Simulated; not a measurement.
Rock-salt RbF was calculated with B3LYP (VWN-RPA form) (PAW).

Total energies, extrapolated to zero smearing (they compare only within this program, potentials and cutoff; free atoms with spin allowed, lowest state found):

```
system                  energy (eV/atom)
----------------------  ----------------
rock-salt RbF, relaxed        -2046.3335
free Rb atom                  -3278.4917
free F atom                    -807.1606
```

### Question
Work out the cohesive energy per atom.

### Answer
E_coh = [1 × (-3278.4917) + 1 × (-807.1606)]/2 − (-2046.3335) = 3.51 eV/atom. The reference value is 3.76 ± 0.007 eV/atom (measured, zero-point energy (Debye estimate) added; relative to neutral atoms; as tabulated in Doll and Stoll (1998), arXiv:cond-mat/9801031), a difference of -0.25 eV/atom.

The PAW data were made under PBE.
